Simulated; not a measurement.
**C₄H₁₂Si: single points with varied inputs**

How do the results and run time of C₄H₁₂Si respond when the settings are drawn wide?

Program: an electronic-structure code, Gaussian basis. Level of theory: the settings change from run to run. These are calculated values, not measurements.

### Step 1. The molecule

The geometry comes from an earlier relaxation with PBE0-D4 in a triple-zeta def2 set; it is a stationary point, not always the lowest conformer.

SMILES `CC[SiH2]CC`, 17 atoms, charge 0, spin multiplicity 1.

Atoms are counted from 1 here; the program's logs count them from 0.

Bond lengths: C1–C2 1.526 Å, C1–H6 1.093 Å, C1–H7 1.093 Å, C1–H8 1.093 Å, C2–Si3 1.879 Å, C2–H9 1.095 Å, C2–H10 1.096 Å, Si3–C4 1.879 Å, Si3–H11 1.493 Å, Si3–H12 1.493 Å, C4–C5 1.526 Å, C4–H13 1.096 Å, C4–H14 1.095 Å, C5–H15 1.093 Å, C5–H16 1.093 Å, C5–H17 1.093 Å. Angles: C2–C1–H6 111.7°, C2–C1–H7 111.4°, C2–C1–H8 111.5°, H6–C1–H7 107.4°, H6–C1–H8 107.3°, H7–C1–H8 107.2°, C1–C2–Si3 113.7°, C1–C2–H9 110.4°, C1–C2–H10 110.4°, Si3–C2–H9 107.9°, Si3–C2–H10 108.4°, H9–C2–H10 105.7°, C2–Si3–C4 111.7°, C2–Si3–H11 109.3°, C2–Si3–H12 109.3°, C4–Si3–H11 109.3°, C4–Si3–H12 109.3°, H11–Si3–H12 107.9° and more.

### Step 2. B3LYP5/cc-pVDZ

This run has relativity set to none.

in.yaml reads:

```yaml
crystal:
  periodic: [false, false, false]
  atoms:
    - {symbol: C, position_ang: [0.158763, 0.702066, -2.019726]}
    - {symbol: C, position_ang: [0.973562, 0.973491, -0.758311]}
    - {symbol: Si, position_ang: [1.125391, -0.516558, 0.376664]}
    - {symbol: C, position_ang: [-0.558519, -1.164855, 0.901661]}
    - {symbol: C, position_ang: [-1.423903, -0.123013, 1.604808]}
    - {symbol: H, position_ang: [0.110240, 1.581265, -2.667465]}
    - {symbol: H, position_ang: [0.590847, -0.113366, -2.606254]}
    - {symbol: H, position_ang: [-0.869554, 0.418346, -1.779931]}
    - {symbol: H, position_ang: [1.985047, 1.301664, -1.021169]}
    - {symbol: H, position_ang: [0.531847, 1.799141, -0.189352]}
    - {symbol: H, position_ang: [1.906720, -0.135029, 1.590271]}
    - {symbol: H, position_ang: [1.873048, -1.599181, -0.328899]}
    - {symbol: H, position_ang: [-1.072771, -1.552144, 0.015050]}
    - {symbol: H, position_ang: [-0.398378, -2.030274, 1.553809]}
    - {symbol: H, position_ang: [-2.385329, -0.539116, 1.916945]}
    - {symbol: H, position_ang: [-1.635161, 0.729126, 0.953147]}
    - {symbol: H, position_ang: [-0.930548, 0.268038, 2.498854]}
basis:
  gaussian: {orbitals: cc-pVDZ}
hamiltonian: {xc: {name: B3LYP5}, pseudopotentials: {relativity: none}}
```

Command:

```
> dft run in.yaml --threads 4 --pin off --events-out ev --progress --plain --max-ram 11315MiB
```

Output:

```text
Functional definition: B3LYP5
  name "B3LYP5"
  cite "Stephens, Devlin, Chabalowski & Frisch, J. Phys. Chem. 98, 11623 (1994) doi:10.1021/j100096a001"
  cite "Becke, Phys. Rev. A 38, 3098 (1988) doi:10.1103/PhysRevA.38.3098"
  cite "Lee, Yang & Parr, Phys. Rev. B 37, 785 (1988) doi:10.1103/PhysRevB.37.785"
  cite "Vosko, Wilk & Nusair, Can. J. Phys. 58, 1200 (1980) doi:10.1139/p80-159"
  parameter a0 = 0.2
  parameter ax = 0.72
  parameter ac = 0.81
  exchange = (1 - a0 - ax)*slater_x + ax*b88_x + a0*exact_x
  correlation = (1 - ac)*vwn5_c + ac*lyp_c
1688 factors; their error is unknown
mean field evaluation 1: about -12205.4114 eV, gradient 6.9e1 eV
mean field evaluation 2: about -12196.8647 eV, gradient 8.8e1 eV
mean field evaluation 4: about -12217.4776 eV, gradient 1.9e0 eV
mean field evaluation 8: about -12217.4848 eV, gradient 2.2e-2 eV
mean field evaluation 16: about -12217.5092 eV, gradient 1.9e-5 eV
mean field -12217.50916978 eV, -448.9851806643 hartree, gradient 1.9e-5 eV, S^2 0.000000; 0 other end points of the search recorded, 0 dependent functions left out
reference -12217.50944029 eV, -448.9851906055 hartree; 25, 25 occupied and 109, 109 virtual orbitals, 1688 factors
Total energy: -12217.50944029 eV, -448.9851906055 hartree
```

It took 1.5 s on 4 threads of Arm Neoverse V2, shared host; peak memory 0.29 GiB.

### Step 3. BLYP/aug-pcseg-2

Set apart from the defaults: charge +1, multiplicity 2, D3(BJ) dispersion.

in.yaml, as its differences from that of step 2:

```diff
@@ -21,3 +21,5 @@
 basis:
-  gaussian: {orbitals: cc-pVDZ}
-hamiltonian: {xc: {name: B3LYP5}, pseudopotentials: {relativity: none}}
+  gaussian: {orbitals: aug-pcseg-2}
+total_charge: 1
+magnetization: {spin_polarized: true, initial_magnetization: 1}
+hamiltonian: {xc: {name: BLYP}, dispersion: d3bj}
```

Same command.

Output (excerpt; [...] marks lines left out):

```text
Functional definition: BLYP
  name "BLYP"
  cite "Becke, Phys. Rev. A 38, 3098 (1988) doi:10.1103/PhysRevA.38.3098"
  cite "Lee, Yang & Parr, Phys. Rev. B 37, 785 (1988) doi:10.1103/PhysRevB.37.785"
[...]
1886 factors; their error is unknown
[...]
mean field -12211.61559990 eV, -448.7685959660 hartree, gradient 1.5e-5 eV, S^2 0.751972; 8 other end points of the search recorded, 0 dependent functions left out
reference -12211.61605498 eV, -448.7686126900 hartree; 25, 24 occupied and 485, 486 virtual orbitals, 1886 factors
Total energy: -12212.39914713 eV, -448.7973907957 hartree
```

Wall time 57 s (4 threads of Arm Neoverse V2, shared host); peak memory 2 GiB.

⟨S²⟩ 0.752.

### Step 4. PBE0-DH/def2-TZVPD

Options: unrestricted orbitals, a point charge of 0.50 e beside it, the search for lower states set to light.

in.yaml, as its differences from that of step 3:

```diff
@@ -21,5 +21,6 @@
 basis:
-  gaussian: {orbitals: aug-pcseg-2}
-total_charge: 1
-magnetization: {spin_polarized: true, initial_magnetization: 1}
-hamiltonian: {xc: {name: BLYP}, dispersion: d3bj}
+  gaussian: {orbitals: def2-TZVPD, point_charges: [{charge: 0.50, position_ang: [6.523, -0.396, -0.974]}]}
+magnetization: {spin_polarized: true, initial_magnetization: 0}
+hamiltonian: {xc: {name: PBE0-DH}}
+scf: {lower_state_search: light}
+output: {forces: true}
```

Same command.

Output:

```text
Functional definition: PBE0-DH
  name "PBE0-DH"
  cite "Brémond & Adamo, J. Chem. Phys. 135, 024106 (2011) doi:10.1063/1.3604569"
  cite "Perdew, Burke & Ernzerhof, Phys. Rev. Lett. 77, 3865 (1996) doi:10.1103/PhysRevLett.77.3865"
  parameter a = 1/2
  parameter c = 1/8
  exchange = (1 - a)*pbe_x + a*exact_x
  correlation = (1 - c)*pbe_c + c*(mp2_os + mp2_ss)
2108 factors; integrals over basis functions are off by at most 7.0e-4 eV
mean field evaluation 1: about -12203.2250 eV, gradient 4.2e1 eV
mean field evaluation 2: about -12203.2376 eV, gradient 4.2e1 eV
mean field evaluation 4: about -12211.3451 eV, gradient 2.6e0 eV
mean field evaluation 8: about -12211.3817 eV, gradient 2.0e-1 eV
mean field evaluation 16: about -12211.3819 eV, gradient 3.5e-5 eV
mean field -12211.38187625 eV, -448.7600067803 hartree, gradient 9.8e-6 eV, S^2 0.000000; 0 other end points of the search recorded, 0 dependent functions left out
9 core orbitals not correlated: weight in the atoms' cores, before any rotation towards them, 1.000 or more for the frozen orbitals, at most 0.000 for the correlated occupied ones
reference -12211.38190600 eV, -448.7600078735 hartree; 16, 16 occupied and 274, 274 virtual orbitals, 2108 factors
second order -27.25292715 eV of doubles, -0.00000000 eV of singles
the calculation of the forces begins
Total energy: -12214.78852189 eV, -448.8851986986 hartree
Atom 0 at     0.158763     0.702066    -2.019726 Å, force    -0.012071    -0.000625    -0.042550 eV/Å
Atom 1 at     0.973562     0.973491    -0.758311 Å, force     0.029083     0.002182     0.013393 eV/Å
Atom 2 at     1.125391    -0.516558     0.376664 Å, force    -0.233335     0.022174     0.054689 eV/Å
Atom 3 at    -0.558519    -1.164855     0.901661 Å, force     0.038424    -0.046123    -0.015153 eV/Å
Atom 4 at    -1.423903    -0.123013     1.604808 Å, force    -0.008397     0.046638     0.024634 eV/Å
Atom 5 at     0.110240     1.581265    -2.667465 Å, force     0.004191    -0.096461     0.080930 eV/Å
Atom 6 at     0.590847    -0.113366    -2.606254 Å, force    -0.049100     0.076270     0.055633 eV/Å
Atom 7 at    -0.869554     0.418346    -1.779931 Å, force     0.125175     0.034625    -0.018448 eV/Å
Atom 8 at     1.985047     1.301664    -1.021169 Å, force    -0.086258     0.010027    -0.000236 eV/Å
Atom 9 at     0.531847     1.799141    -0.189352 Å, force     0.052309    -0.089108    -0.057072 eV/Å
Atom 10 at     1.906720    -0.135029     1.590271 Å, force     0.012026    -0.020829    -0.076551 eV/Å
Atom 11 at     1.873048    -1.599181    -0.328899 Å, force     0.026143     0.048706     0.014937 eV/Å
Atom 12 at    -1.072771    -1.552144     0.015050 Å, force     0.052574     0.038468     0.088052 eV/Å
Atom 13 at    -0.398378    -2.030274     1.553809 Å, force    -0.021685     0.084179    -0.061176 eV/Å
Atom 14 at    -2.385329    -0.539116     1.916945 Å, force     0.123558     0.036868    -0.045077 eV/Å
Atom 15 at    -1.635161     0.729126     0.953147 Å, force     0.017338    -0.092618     0.064527 eV/Å
Atom 16 at    -0.930548     0.268038     2.498854 Å, force    -0.054772    -0.047052    -0.088531 eV/Å
Dipole moment:    -0.285042     0.074660    -0.026103 e Å
```

Wall time 49 s (4 threads of Arm Neoverse V2, shared host); peak memory 1.8 GiB.

Largest force 0.241 eV/Å, dipole 1.42 D, ⟨S²⟩ 0.000.

### Step 5. PBE0-DH/def2-mTZVP

Set apart from the defaults: atoms shaken by 0.15 Å, high accuracy, the search for lower states set to light.

in.yaml reads:

```yaml
crystal:
  periodic: [false, false, false]
  atoms:
    - {symbol: C, position_ang: [-0.013855, 0.640498, -2.191117]}
    - {symbol: C, position_ang: [1.065263, 0.798351, -0.725399]}
    - {symbol: Si, position_ang: [0.987074, -0.411318, 0.300986]}
    - {symbol: C, position_ang: [-0.488820, -0.791688, 0.829268]}
    - {symbol: C, position_ang: [-1.391955, -0.199747, 1.680608]}
    - {symbol: H, position_ang: [-0.163551, 1.759000, -2.579795]}
    - {symbol: H, position_ang: [0.654631, -0.207720, -2.439803]}
    - {symbol: H, position_ang: [-0.804865, 0.202613, -1.582539]}
    - {symbol: H, position_ang: [2.109631, 1.234041, -0.872246]}
    - {symbol: H, position_ang: [0.499953, 1.996399, 0.061758]}
    - {symbol: H, position_ang: [2.127443, -0.254349, 1.590673]}
    - {symbol: H, position_ang: [1.799044, -1.556845, -0.379532]}
    - {symbol: H, position_ang: [-1.089198, -1.601411, -0.054696]}
    - {symbol: H, position_ang: [-0.669376, -2.294534, 1.625209]}
    - {symbol: H, position_ang: [-2.306418, -0.488078, 1.964790]}
    - {symbol: H, position_ang: [-1.490553, 0.783200, 1.067130]}
    - {symbol: H, position_ang: [-0.841549, 0.258829, 2.439246]}
basis:
  gaussian: {orbitals: def2-mTZVP}
hamiltonian: {xc: {name: PBE0-DH}}
accuracy: high
scf: {lower_state_search: light}
```

Launched as before.

Output (excerpt; [...] marks lines left out):

```text
Functional definition: PBE0-DH
  name "PBE0-DH"
  cite "Brémond & Adamo, J. Chem. Phys. 135, 024106 (2011) doi:10.1063/1.3604569"
  cite "Perdew, Burke & Ernzerhof, Phys. Rev. Lett. 77, 3865 (1996) doi:10.1103/PhysRevLett.77.3865"
[...]
2998 factors; integrals over basis functions are off by at most 6.2e-9 eV
[...]
mean field -12199.64617565 eV, -448.3287277380 hartree, gradient 4.6e-8 eV, S^2 0.000000; 0 other end points of the search recorded, 0 dependent functions left out
9 core orbitals not correlated: weight in the atoms' cores, before any rotation towards them, 1.000 or more for the frozen orbitals, at most 0.000 for the correlated occupied ones
reference -12199.64617815 eV, -448.3287278298 hartree; 16, 16 occupied and 109, 109 virtual orbitals, 2998 factors
second order -23.48669990 eV of doubles, -0.00000000 eV of singles
Total energy: -12202.58201564 eV, -448.4366178675 hartree
```

It took 9 s on 4 threads of Arm Neoverse V2, shared host; peak memory 0.63 GiB.

### Step 6. CAM-B3LYP/6-31G*

Options: atoms shaken by 0.15 Å.

in.yaml reads:

```yaml
crystal:
  periodic: [false, false, false]
  atoms:
    - {symbol: C, position_ang: [0.500540, 1.019672, -1.836175]}
    - {symbol: C, position_ang: [1.009341, 1.083348, -0.726742]}
    - {symbol: Si, position_ang: [1.115132, -0.495118, 0.189962]}
    - {symbol: C, position_ang: [-0.415604, -1.147172, 0.750827]}
    - {symbol: C, position_ang: [-1.613009, -0.114004, 1.718506]}
    - {symbol: H, position_ang: [0.314930, 1.794482, -2.783556]}
    - {symbol: H, position_ang: [0.330527, -0.008518, -2.719554]}
    - {symbol: H, position_ang: [-0.990079, 0.301872, -1.749530]}
    - {symbol: H, position_ang: [1.792532, 1.366717, -1.281443]}
    - {symbol: H, position_ang: [0.776313, 1.835177, -0.279667]}
    - {symbol: H, position_ang: [1.997877, -0.252517, 1.538507]}
    - {symbol: H, position_ang: [2.098116, -1.642924, -0.085831]}
    - {symbol: H, position_ang: [-1.069108, -1.758583, 0.240300]}
    - {symbol: H, position_ang: [-0.127781, -2.276787, 1.720703]}
    - {symbol: H, position_ang: [-2.462431, -0.625061, 1.801753]}
    - {symbol: H, position_ang: [-1.593424, 0.885475, 1.018669]}
    - {symbol: H, position_ang: [-0.967871, 0.100359, 2.336897]}
basis:
  gaussian: {orbitals: "6-31G*"}
hamiltonian: {xc: {name: CAM-B3LYP}}
```

Launched as before.

Output (excerpt; [...] marks lines left out):

```text
Functional definition: CAM-B3LYP
  name "CAM-B3LYP"
  cite "Yanai, Tew & Handy, Chem. Phys. Lett. 393, 51 (2004) doi:10.1016/j.cplett.2004.06.011"
  cite "Iikura, Tsuneda, Yanai & Hirao, J. Chem. Phys. 115, 3540 (2001) doi:10.1063/1.1383587"
  cite "Becke, Phys. Rev. A 38, 3098 (1988) doi:10.1103/PhysRevA.38.3098"
  cite "Lee, Yang & Parr, Phys. Rev. B 37, 785 (1988) doi:10.1103/PhysRevB.37.785"
  cite "Vosko, Wilk & Nusair, Can. J. Phys. 58, 1200 (1980) doi:10.1139/p80-159"
[...]
  # Exact exchange under (alpha + beta erf(omega r))/r, Becke's under what is left of 1/r.
[...]
1124 factors; integrals over basis functions are off by at most 8.3e-4 eV
419 factors; integrals over basis functions are off by at most 8.5e-6 eV
[...]
mean field -12205.61474186 eV, -448.5480685006 hartree, gradient 4.2e-5 eV, S^2 0.000000; 0 other end points of the search recorded, 0 dependent functions left out
reference -12205.61487098 eV, -448.5480732457 hartree; 25, 25 occupied and 78, 78 virtual orbitals, 1124 factors
Total energy: -12205.61487098 eV, -448.5480732457 hartree
```

It took 1.4 s on 4 threads of Arm Neoverse V2, shared host; peak memory 0.25 GiB.

(Part 1 of 2 ends here.)
